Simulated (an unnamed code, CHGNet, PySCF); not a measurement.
**Zinc-blende AlAs, lattice constant a**

Reference value: 5.649 Å (measured, static lattice: zero-point anharmonic expansion removed; as tabulated in Mejia-Rodriguez and Trickey (2018), arXiv:1807.09216).

**Question.** What do CHGNet 0.3.0, LDA, PBE, PBE-D4, PBE0, Hartree–Fock, MP2 give, and how far is each from the reference?

**Answer.** 
```tsv
level (code)	value (Å)	error (%)
CHGNet 0.3.0 (CHGNet)	5.734	+1.50
LDA (unnamed code)	5.629	-0.35
PBE (unnamed code)	5.728	+1.40
PBE-D4 (unnamed code)	5.664	+0.27
PBE0 (unnamed code)	5.680	+0.55
Hartree–Fock (PySCF)	5.718 ± 0.02	+1.22
MP2 (PySCF)	5.620 ± 0.02	-0.51
```

Nearest, and too close to rank with a margin of 0.10 % (twice that across the reference) picked here for doubts on the reference and the settings: PBE-D4 (+0.27 %), LDA (-0.35 %). MP2 (-0.51 %) can't be told from them within its bar. Farthest off, and too close to rank: CHGNet 0.3.0 (+1.50 %), PBE (+1.40 %) and, within its bar, Hartree–Fock (+1.22 %). Within 2 %: CHGNet 0.3.0, LDA, PBE, PBE-D4, PBE0, Hartree–Fock, MP2. The lowest first-principles rung that does so: DFT without exact exchange (LDA, PBE, PBE-D4).

A ± on a computed value is a rough bar: the spread of its extrapolation, a floor set from checks against published values, or a statistical error. Cutoffs and k meshes differ between the levels. The unnamed code's density-functional and Hartree–Fock values are scalar-relativistic unless marked +SOC, with PAW data made under PBE.

Machine-learned potentials (CHGNet 0.3.0) are trained on DFT data, which may include these solids.

Differences are worked out from the printed values.

The unnamed code is a quantum-chemistry and plane-wave program.
